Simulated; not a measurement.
**B₂+ (doublet): one geometry, many settings at distance B1–B2 = 2.057 Å**

Aim: run B₂+ (doublet) at one geometry under a spread of methods and options, and see what each costs and gives.

Program: an electronic-structure code, Gaussian basis. Level of theory: the settings change from run to run. These are calculated values, not measurements.

16 further runs of the same task are left out: 13 that didn't finish, 3 set aside as unsound or not needed. Runs told in other sessions of the task aren't counted.

## Step 1: What is computed

The geometry derives from a PBE0/def2-TZVP stationary point (not a proven minimum). One bond is set to the value named and the two fragments are kept rigid.

2 atoms, charge 1, spin multiplicity 2.

Atoms are counted from 1 here; the program's logs count them from 0.

No contacts short enough for the rule that draws bonds.

Coordinates:

```xyz
2
B2
B     0.00000    0.00000    0.00000
B     0.00000    0.00000    2.05700
```

## Step 2: BCCD(T)/def2-TZVP

Contents of in.yaml:

```yaml
crystal:
  periodic: [false, false, false]
  atoms:
    - {symbol: B, position_ang: [0.000000, 0.000000, 0.000000]}
    - {symbol: B, position_ang: [0.000000, 0.000000, 2.057000]}
basis:
  gaussian: {orbitals: def2-TZVP, fitting: {mean_field: def2-universal-jkfit}}
total_charge: 1
magnetization: {spin_polarized: false, initial_magnetization: 1}
hamiltonian: {xc: {name: B3LYP}, pseudopotentials: {relativity: none}}
correlation: {method: bccd_t, electrons: valence, diis_vectors: 2}
scf: {lower_state_search: off}
```

On the command line:

```
> dft run in.yaml --threads 1 --pin off --events-out ev --progress --plain --max-ram 2393MiB
```

The program printed, cut to the lines that bear on the results:

```text
Functional definition: B3LYP
  name "B3LYP"
  cite "Stephens, Devlin, Chabalowski & Frisch, J. Phys. Chem. 98, 11623 (1994) doi:10.1021/j100096a001"
  cite "Becke, Phys. Rev. A 38, 3098 (1988) doi:10.1103/PhysRevA.38.3098"
  cite "Lee, Yang & Parr, Phys. Rev. B 37, 785 (1988) doi:10.1103/PhysRevB.37.785"
  cite "Vosko, Wilk & Nusair, Can. J. Phys. 58, 1200 (1980) doi:10.1139/p80-159"
[...]
150 factors; integrals over basis functions are off by at most 2.6e-1 eV
[...]
mean field -1335.77177909 eV, -49.0887074628 hartree, gradient 5.0e-7 eV, S^2 0.750000; 0 other end points of the search recorded, 0 dependent functions left out
2 core orbitals not correlated: weight in the atoms' cores, before any rotation towards them, 1.000 or more for the frozen orbitals, at most 0.000 for the correlated occupied ones
reference -1328.24831679 eV, -48.8122253230 hartree; 3, 2 occupied and 57, 58 virtual orbitals, 150 factors
second order -2.69256799 eV of doubles, -0.28746155 eV of singles
cycle   1  -3.54770632 eV  change   -5.6e-1 eV  update   8.3e-2
[...]
cycle  16  -3.98743579 eV  change   -2.4e-6 eV  update   1.6e-6
perturbative correction -0.12109808 eV, -0.0044502725 hartree
Total energy: -1332.35685067 eV, -48.9632111581 hartree
Checks for a lower state left out: stability, starts, cluster_reference, orbital_swaps, neighbouring_geometries, increment
```

Wall time 1.2 s (1 thread of Arm Neoverse V1, shared host).

From the report: correlation -4.1085 eV; largest double amplitude 0.09.

## Step 3: BCCD on ROHF/def2-SVP

Contents of in.yaml:

```yaml
crystal:
  periodic: [false, false, false]
  atoms:
    - {symbol: B, position_ang: [0.000000, 0.000000, 0.000000]}
    - {symbol: B, position_ang: [0.000000, 0.000000, 2.057000]}
basis:
  gaussian: {orbitals: def2-SVP}
total_charge: 1
magnetization: {spin_polarized: false, initial_magnetization: 1}
correlation: {method: bccd, electrons: valence}
```

Launched as before.

The program printed, cut to the lines that bear on the results:

```text
Functional definition: HF
  name "HF"
  cite "Fock, Z. Phys. 61, 126 (1930) doi:10.1007/BF01340294"
  parent pbe
[...]
290 factors; integrals over basis functions are off by at most 1.1e-3 eV
[...]
mean field -1326.64315119 eV, -48.7532365752 hartree, gradient 5.8e-6 eV, S^2 0.750000; 12 other end points of the search recorded, 0 dependent functions left out
[...]
determinant -1326.64315119 eV, -48.7532365752 hartree, with singles and doubles -1330.23556249 eV, -48.8852552553 hartree
determinant -1326.63825087 eV, -48.7530564919 hartree, with singles and doubles -1330.23856167 eV, -48.8853654733 hartree
determinant -1325.58312795 eV, -48.7142814396 hartree, with singles and doubles -1329.56930168 eV, -48.8607706223 hartree
determinant -1325.57734877 eV, -48.7140690587 hartree, with singles and doubles -1329.57382591 eV, -48.8609368848 hartree
determinant -1326.64315119 eV, -48.7532365752 hartree, with singles and doubles -1330.23530878 eV, -48.8852459319 hartree
determinant -1326.63825087 eV, -48.7530564919 hartree, with singles and doubles -1330.23873814 eV, -48.8853719583 hartree
2 core orbitals not correlated: weight in the atoms' cores, before any rotation towards them, 1.000 or more for the frozen orbitals, at most 0.000 for the correlated occupied ones
reference -1326.63825087 eV, -48.7530564919 hartree; 3, 2 occupied and 23, 24 virtual orbitals, 290 factors
second order -2.26458004 eV of doubles, -0.17542889 eV of singles
cycle   1  -3.61473695 eV  change   -1.4e-2 eV  update   5.6e-3
[...]
cycle   9  -3.61049497 eV  change    7.6e-7 eV  update   3.5e-6
Total energy: -1330.24874584 eV, -48.8857397346 hartree
```

Run time: 1.1 s. Hardware: 1 thread of Arm Neoverse V1, shared host.

From the report: correlation -3.6105 eV; largest double amplitude 0.11.

## Step 4: MRCISD+Q(relaxed)(1,3)/STO-3G

Contents of in.yaml:

```yaml
crystal:
  periodic: [false, false, false]
  atoms:
    - {symbol: B, position_ang: [0.000000, 0.000000, 0.000000]}
    - {symbol: B, position_ang: [0.000000, 0.000000, 2.057000]}
basis:
  gaussian: {orbitals: STO-3G}
total_charge: 1
magnetization: {spin_polarized: false, initial_magnetization: 1}
hamiltonian: {pseudopotentials: {relativity: scalar}}
correlation: {method: fic_mrcisd_q_relaxed, electrons: outside_noble_gas, active_space: {window: {electrons: 1, orbitals: 3}}}
```

The command is unchanged.

The program printed, cut to the lines that bear on the results:

```text
Functional definition: HF
  name "HF"
  cite "Fock, Z. Phys. 61, 126 (1930) doi:10.1007/BF01340294"
  parent pbe
[...]
124 factors; integrals over basis functions are off by at most 1.9e-4 eV
[...]
mean field -1311.70842275 eV, -48.2043954283 hartree, gradient 2.5e-6 eV, S^2 0.750000; 6 other end points of the search recorded, 0 dependent functions left out
reference -1311.70418317 eV, -48.2042396265 hartree; 5, 4 occupied and 5, 6 virtual orbitals, 124 factors
state -1311.70842275 eV, -48.2043954283 hartree
contracted CI cycle   1: correlation 0.00000000 eV, 0.0000000000 hartree, residual 7.44e0 eV
contracted CI cycle   2: correlation -2.42780350 eV, -0.0892201330 hartree, residual 2.59e0 eV
contracted CI cycle   3: correlation -2.71665729 eV, -0.0998353142 hartree, residual 9.21e-1 eV
contracted CI cycle   4: correlation -2.75671918 eV, -0.1013075614 hartree, residual 3.85e-1 eV
contracted CI cycle   5: correlation -2.76327871 eV, -0.1015486196 hartree, residual 1.95e-1 eV
contracted CI cycle   6: correlation -2.76553232 eV, -0.1016314381 hartree, residual 9.19e-2 eV
contracted CI cycle   7: correlation -2.76597075 eV, -0.1016475502 hartree, residual 3.82e-2 eV
contracted CI cycle   8: correlation -2.76603287 eV, -0.1016498332 hartree, residual 1.39e-2 eV
contracted CI cycle   9: correlation -2.76604544 eV, -0.1016502949 hartree, residual 6.88e-3 eV
contracted CI cycle  10: correlation -2.76604795 eV, -0.1016503873 hartree, residual 3.19e-3 eV
contracted CI cycle  11: correlation -2.76604844 eV, -0.1016504052 hartree, residual 7.89e-4 eV
contracted CI cycle  12: correlation -2.76604847 eV, -0.1016504062 hartree, residual 2.41e-4 eV
contracted CI cycle  13: correlation -2.76604847 eV, -0.1016504063 hartree, residual 7.12e-5 eV
state -1311.70842275 eV, -48.2043954283 hartree; corrected -1314.93333139 eV, -48.3229086347 hartree
WARN: 2 active orbitals are nearly empty or full. The corrections depend on them more than the energy does, and are more stable in an active space without them
Total energy: -1314.93333139 eV, -48.3229086347 hartree
Relativity: scalar
```

Wall time 0.37 s (1 thread of Arm Neoverse V1, shared host).

From the report: 1 determinant; active occupations 1.00, 0.00, 0.00. The report marks this result as in doubt.

## Step 5: CCSD on UHF/def2-mTZVP

Contents of in.yaml:

```yaml
crystal:
  periodic: [false, false, false]
  atoms:
    - {symbol: B, position_ang: [0.000000, 0.000000, 0.000000]}
    - {symbol: B, position_ang: [0.000000, 0.000000, 2.057000]}
basis:
  gaussian: {orbitals: def2-mTZVP}
total_charge: 1
magnetization: {spin_polarized: true, initial_magnetization: 1}
correlation: {method: ccsd, electrons: valence}
```

Same command.

The program printed, cut to the lines that bear on the results:

```text
Functional definition: HF
  name "HF"
  cite "Fock, Z. Phys. 61, 126 (1930) doi:10.1007/BF01340294"
  parent pbe
[...]
346 factors; integrals over basis functions are off by at most 1.3e-3 eV
[...]
mean field -1328.76344102 eV, -48.8311557892 hartree, gradient 2.0e-6 eV, S^2 1.042604; 16 other end points of the search recorded, 0 dependent functions left out
determinant -1328.76344102 eV, -48.8311557892 hartree, with singles and doubles -1331.92647172 eV, -48.9473950237 hartree
determinant -1328.11358680 eV, -48.8072740871 hartree, with singles and doubles -1330.94842587 eV, -48.9114525015 hartree
determinant -1328.10386732 eV, -48.8069169028 hartree, with singles and doubles -1331.02750396 eV, -48.9143585677 hartree
determinant -1327.31794566 eV, -48.7780348146 hartree, with singles and doubles -1331.24430742 eV, -48.9223259481 hartree
determinant -1327.31660667 eV, -48.7779856077 hartree, with singles and doubles -1331.25710135 eV, -48.9227961160 hartree
determinant -1326.02108073 eV, -48.7303759076 hartree, with singles and doubles -1329.14039200 eV, -48.8450084823 hartree
determinant -1328.73345466 eV, -48.8300538110 hartree, with singles and doubles -1331.99781782 eV, -48.9500169444 hartree
2 core orbitals not correlated: weight in the atoms' cores, before any rotation towards them, 1.000 or more for the frozen orbitals, at most 0.000 for the correlated occupied ones
reference -1328.76344102 eV, -48.8311557892 hartree; 3, 2 occupied and 33, 34 virtual orbitals, 346 factors
second order -1.85406019 eV of doubles, -0.00000000 eV of singles
cycle   1  -3.09905476 eV  change   -5.7e-2 eV  update   2.7e-2
[...]
cycle  14  -3.15399011 eV  change    1.9e-6 eV  update   3.6e-6
Total energy: -1331.91743113 eV, -48.9470627878 hartree
```

Run time: 1.5 s. Hardware: 1 thread of Arm Neoverse V1, shared host.

From the report: ⟨S²⟩ of the determinant 1.043 (pure doublet: 0.75); correlation -3.1540 eV; T1 0.101; largest double amplitude 0.10.

## Step 6: BCCD(T) on ROHF/6-31++G**

Contents of in.yaml:

```yaml
crystal:
  periodic: [false, false, false]
  atoms:
    - {symbol: B, position_ang: [0.000000, 0.000000, 0.000000]}
    - {symbol: B, position_ang: [0.000000, 0.000000, 2.057000]}
basis:
  gaussian: {orbitals: "6-31++G**"}
total_charge: 1
magnetization: {spin_polarized: false, initial_magnetization: 1}
correlation: {method: bccd_t, electrons: all}
output: {forces: true}
```

Same command.

The program printed, cut to the lines that bear on the results:

```text
Functional definition: HF
  name "HF"
  cite "Fock, Z. Phys. 61, 126 (1930) doi:10.1007/BF01340294"
  parent pbe
[...]
331 factors; integrals over basis functions are off by at most 3.0e-4 eV
[...]
mean field -1328.16885674 eV, -48.8093052200 hartree, gradient 1.5e-6 eV, S^2 0.750000; 12 other end points of the search recorded, 0 dependent functions left out
[...]
determinant -1328.16885674 eV, -48.8093052200 hartree, with singles and doubles -1332.05070125 eV, -48.9519603747 hartree
determinant -1328.16868913 eV, -48.8092990605 hartree, with singles and doubles -1332.05168258 eV, -48.9519964376 hartree
determinant -1327.12806864 eV, -48.7710569630 hartree, with singles and doubles -1331.28581022 eV, -48.9238511476 hartree
determinant -1327.12670470 eV, -48.7710068388 hartree, with singles and doubles -1331.29120332 eV, -48.9240493405 hartree
determinant -1328.16885674 eV, -48.8093052200 hartree, with singles and doubles -1331.97411546 eV, -48.9491458987 hartree
determinant -1328.16868913 eV, -48.8092990605 hartree, with singles and doubles -1331.97474182 eV, -48.9491689171 hartree
reference -1328.16868913 eV, -48.8092990605 hartree; 5, 4 occupied and 33, 34 virtual orbitals, 331 factors
second order -2.53482223 eV of doubles, -0.17103792 eV of singles
cycle   1  -3.81909317 eV  change   -1.3e-2 eV  update   5.4e-3
[...]
cycle  10  -3.81450614 eV  change    1.9e-7 eV  update   9.9e-7
perturbative correction -0.09928409 eV, -0.0036486231 hartree
[...]
Total energy: -1332.08247936 eV, -48.9531281987 hartree
Atom 0 at     0.000000     0.000000     0.000000 Å, force    -0.000000     0.000000    -0.387679 eV/Å
Atom 1 at     0.000000     0.000000     2.057000 Å, force    -0.000000     0.000000     0.387679 eV/Å
Dipole moment:     0.000000     0.000000     0.000000 e Å
```

Wall time 4 s (1 thread of Arm Neoverse V1, shared host).

From the report: correlation -3.9138 eV; largest double amplitude 0.10.

## Step 7: CCSD(T) on UHF/STO-3G

Contents of in.yaml:

```yaml
crystal:
  periodic: [false, false, false]
  atoms:
    - {symbol: B, position_ang: [0.000000, 0.000000, 0.000000]}
    - {symbol: B, position_ang: [0.000000, 0.000000, 2.057000]}
basis:
  gaussian: {orbitals: STO-3G}
total_charge: 1
magnetization: {spin_polarized: true, initial_magnetization: 1}
correlation: {method: ccsd_t, electrons: outside_noble_gas}
```

The command is unchanged.

The program printed, cut to the lines that bear on the results:

```text
Functional definition: HF
  name "HF"
  cite "Fock, Z. Phys. 61, 126 (1930) doi:10.1007/BF01340294"
  parent pbe
[...]
124 factors; integrals over basis functions are off by at most 1.9e-4 eV
[...]
mean field -1311.87504523 eV, -48.2105186915 hartree, gradient 1.4e-6 eV, S^2 1.069292; 12 other end points of the search recorded, 0 dependent functions left out
determinant -1311.87504523 eV, -48.2105186915 hartree, with singles and doubles -1314.33951699 eV, -48.3010863579 hartree
determinant -1311.02970553 eV, -48.1794530305 hartree, with singles and doubles -1313.28529570 eV, -48.2623444402 hartree
determinant -1309.84807282 eV, -48.1360288292 hartree, with singles and doubles -1313.30999112 eV, -48.2632519801 hartree
determinant -1309.83770657 eV, -48.1356478766 hartree, with singles and doubles -1313.44757170 eV, -48.2683079734 hartree
determinant -1311.83282943 eV, -48.2089672893 hartree, with singles and doubles -1314.40316787 eV, -48.3034254849 hartree
2 core orbitals not correlated: weight in the atoms' cores, before any rotation towards them, 1.000 or more for the frozen orbitals, at most 0.000 for the correlated occupied ones
reference -1311.87504523 eV, -48.2105186915 hartree; 3, 2 occupied and 5, 6 virtual orbitals, 124 factors
second order -1.05563033 eV of doubles, -0.00000000 eV of singles
cycle   1  -2.47701052 eV  change   -1.3e-2 eV  update   6.1e-3
[...]
cycle  12  -2.51866489 eV  change    5.5e-6 eV  update   5.1e-6
perturbative correction -0.02217961 eV, -0.0008150855 hartree
Total energy: -1314.41588973 eV, -48.3038930043 hartree
```

Run time: 0.33 s. Hardware: 1 thread of Arm Neoverse V1, shared host.

From the report: ⟨S²⟩ of the determinant 1.069 (pure doublet: 0.75); correlation -2.5408 eV; T1 0.105; largest double amplitude 0.14.

## Step 8: CCSD(T) on UHF/cc-pVTZ

in.yaml: that of step 7 with these lines changed.

```diff
@@ -6,3 +6,3 @@
 basis:
-  gaussian: {orbitals: STO-3G}
+  gaussian: {orbitals: cc-pVTZ}
 total_charge: 1
@@ -10 +10,4 @@
 correlation: {method: ccsd_t, electrons: outside_noble_gas}
+accuracy: high
+scf: {lower_state_search: off}
+output: {forces: true}
```

Launched as before.

The program printed, cut to the lines that bear on the results:

```text
Functional definition: HF
  name "HF"
  cite "Fock, Z. Phys. 61, 126 (1930) doi:10.1007/BF01340294"
  parent pbe
[...]
846 factors; integrals over basis functions are off by at most 3.0e-9 eV
[...]
mean field -1328.82383944 eV, -48.8333753901 hartree, gradient 2.9e-8 eV, S^2 1.059770; 1 other end points of the search recorded, 0 dependent functions left out
2 core orbitals not correlated: weight in the atoms' cores, before any rotation towards them, 1.000 or more for the frozen orbitals, at most 0.000 for the correlated occupied ones
reference -1328.82383944 eV, -48.8333753901 hartree; 3, 2 occupied and 55, 56 virtual orbitals, 846 factors
second order -2.15877574 eV of doubles, -0.00000000 eV of singles
cycle   1  -2.70256931 eV  change   -5.4e-1 eV  update   8.9e-2
[...]
cycle  33  -3.45128037 eV  change   1.4e-10 eV  update  5.3e-10
perturbative correction -0.12232370 eV, -0.0044953130 hartree
[...]
Total energy: -1332.39744350 eV, -48.9647029173 hartree
Atom 0 at     0.000000     0.000000     0.000000 Å, force     0.000000    -0.000000    -0.543511 eV/Å
Atom 1 at     0.000000     0.000000     2.057000 Å, force    -0.000000     0.000000     0.543511 eV/Å
Dipole moment:    -0.000000     0.000000     0.000000 e Å
Checks for a lower state left out: starts, cluster_reference, orbital_swaps, neighbouring_geometries, increment
```

It took 13 s on 1 thread of Arm Neoverse V1, shared host; peak memory 0.39 GiB.

From the report: ⟨S²⟩ of the determinant 1.060 (pure doublet: 0.75); correlation -3.5736 eV; T1 0.105; largest double amplitude 0.10.

## Step 9: CASSCF(1,3)/6-31G

Contents of in.yaml:

```yaml
crystal:
  periodic: [false, false, false]
  atoms:
    - {symbol: B, position_ang: [0.000000, 0.000000, 0.000000]}
    - {symbol: B, position_ang: [0.000000, 0.000000, 2.057000]}
basis:
  gaussian: {orbitals: 6-31G}
total_charge: 1
magnetization: {spin_polarized: false, initial_magnetization: 1}
correlation: {active_space: {window: {electrons: 1, orbitals: 3}}}
accuracy: high
scf: {lower_state_search: light}
output: {forces: true}
```

The command is unchanged.

The program printed, cut to the lines that bear on the results:

```text
Functional definition: HF
  name "HF"
  cite "Fock, Z. Phys. 61, 126 (1930) doi:10.1007/BF01340294"
  parent pbe
[...]
412 factors; integrals over basis functions are off by at most 2.6e-9 eV
[...]
mean field -1327.93657531 eV, -48.8007690350 hartree, gradient 1.5e-8 eV, S^2 0.750000; 13 other end points of the search recorded, 0 dependent functions left out
reference -1327.93657531 eV, -48.8007690350 hartree; 5, 4 occupied and 13, 14 virtual orbitals, 412 factors
state -1327.93657531 eV, -48.8007690350 hartree
[...]
Total energy: -1327.93657531 eV, -48.8007690350 hartree
Atom 0 at     0.000000     0.000000     0.000000 Å, force    -0.000000     0.000000    -0.877649 eV/Å
Atom 1 at     0.000000     0.000000     2.057000 Å, force     0.000000    -0.000000     0.877649 eV/Å
Dipole moment:    -0.000000     0.000000    -0.089379 e Å
```

Wall time 0.42 s (1 thread of Arm Neoverse V1, shared host).

From the report: 3 determinants; active occupations 1.00, 0.00, 0.00. With so small a space the active step adds no correlation: the energy is the mean field's.

## Step 10: CCSD on UHF/cc-pVTZ

Contents of in.yaml:

```yaml
crystal:
  periodic: [false, false, false]
  atoms:
    - {symbol: B, position_ang: [0.000000, 0.000000, 0.000000]}
    - {symbol: B, position_ang: [0.000000, 0.000000, 2.057000]}
basis:
  gaussian: {orbitals: cc-pVTZ}
total_charge: 1
magnetization: {spin_polarized: true, initial_magnetization: 1}
correlation: {method: ccsd, electrons: all, diis_vectors: 12}
```

Launched as before.

The program printed, cut to the lines that bear on the results:

```text
Functional definition: HF
  name "HF"
  cite "Fock, Z. Phys. 61, 126 (1930) doi:10.1007/BF01340294"
  parent pbe
[...]
363 factors; integrals over basis functions are off by at most 4.2e-4 eV
[...]
mean field -1328.82383614 eV, -48.8333752690 hartree, gradient 4.5e-6 eV, S^2 1.059767; 18 other end points of the search recorded, 0 dependent functions left out
determinant -1328.82383614 eV, -48.8333752690 hartree, with singles and doubles -1332.74247043 eV, -48.9773824229 hartree
determinant -1328.20100531 eV, -48.8104866582 hartree, with singles and doubles -1331.84454717 eV, -48.9443843518 hartree
determinant -1328.19811815 eV, -48.8103805570 hartree, with singles and doubles -1331.88671327 eV, -48.9459339274 hartree
determinant -1327.47199168 eV, -48.7836959013 hartree, with singles and doubles -1332.14638001 eV, -48.9554765040 hartree
determinant -1327.47106928 eV, -48.7836620037 hartree, with singles and doubles -1332.15430432 eV, -48.9557677171 hartree
determinant -1326.26645681 eV, -48.7393933122 hartree, with singles and doubles -1330.01425247 eV, -48.8771222624 hartree
determinant -1328.78871022 eV, -48.8320844152 hartree, with singles and doubles -1332.80229479 eV, -48.9795809279 hartree
reference -1328.82383614 eV, -48.8333752690 hartree; 5, 4 occupied and 55, 56 virtual orbitals, 363 factors
second order -2.59125634 eV of doubles, -0.00000000 eV of singles
cycle   1  -3.82309815 eV  change   -4.8e-1 eV  update   3.0e-2
[...]
cycle  13  -3.87674456 eV  change    9.5e-6 eV  update   7.2e-6
Total energy: -1332.70058070 eV, -48.9758430039 hartree
```

Wall time 3.7 s (1 thread of Arm Neoverse V1, shared host).

From the report: ⟨S²⟩ of the determinant 1.060 (pure doublet: 0.75); correlation -3.8767 eV; T1 0.078; largest double amplitude 0.10.

## Step 11: All runs side by side

Where basis and cores are those of an earlier FCI/cc-pVTZ run (-1332.4347 eV), and the records show the same count of frozen orbitals and kind of state, the miss against it is given; a blank cell means that this couldn't be shown. † marks a result that the program doubts.

```csv
level,correlated,functions,energy (eV),from FCI (meV),time
BCCD(T)/def2-TZVP (on B3LYP orbitals),valence,62,-1332.3569,,1.2 s
BCCD on ROHF/def2-SVP,valence,28,-1330.2487,,1.1 s
"MRCISD+Q(relaxed)(1,3)/STO-3G (relativity set) †",outside noble gas,10,-1314.9333,,0.37 s
CCSD on UHF/def2-mTZVP,valence,38,-1331.9174,,1.5 s
BCCD(T) on ROHF/6-31++G**,all,38,-1332.0825,,4 s
CCSD(T) on UHF/STO-3G,outside noble gas,10,-1314.4159,,0.33 s
CCSD(T) on UHF/cc-pVTZ,outside noble gas,60,-1332.3974,37.3,13 s
"CASSCF(1,3)/6-31G",,18,-1327.9366,,0.42 s
CCSD on UHF/cc-pVTZ,all,60,-1332.7006,,3.7 s
```

## Step 12: Outcome

| quantity | value |
| --- | --- |
| runs | 9 |
| quickest | CCSD(T) on UHF/STO-3G, 0.33 s |
| slowest | CCSD(T) on UHF/cc-pVTZ, 13 s |

**Reading.** Total energies in different bases, with other cores or another treatment of relativity can't be set against each other. CCSD(T) on UHF/cc-pVTZ took 39 times as long as CCSD(T) on UHF/STO-3G; the jobs differ in more than the method.
